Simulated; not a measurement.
For rhombohedral A7 Bi, PBE (PAW) gives:

- equilibrium lattice constant a: 4.580 Å
- lattice parameter c: 12.195 Å

Question: What does r²SCAN-D4 (PAW) give for the same quantities?

Answer: 
- lattice constant a: 4.521 Å (falls by 1.3 %)
- lattice parameter c: 12.187 Å (shrinks by 0.1 %)

For comparison: lattice constant a 4.533 Å (measured, low temperature, zero-point motion not removed, hexagonal setting; as tabulated in Arnaud et al. (2016), arXiv:1602.08959); lattice parameter c 11.796 Å (measured, low temperature, zero-point motion not removed, hexagonal setting; as tabulated in Arnaud et al. (2016), arXiv:1602.08959).

Changes are worked out from the printed values.

Unless a cell is named, each level is at its own relaxed cell (PBE 36.92, r²SCAN-D4 35.95 Å³/atom).

Levels without +SOC leave out spin–orbit coupling, which shifts energies and cells of such heavy elements.

Caveats: the cell comes from a level without a dispersion term, which matters for the spacing of layers, chains or molecules (PBE). The program's density-functional and Hartree–Fock values are scalar-relativistic unless marked +SOC, with PAW data made under PBE.
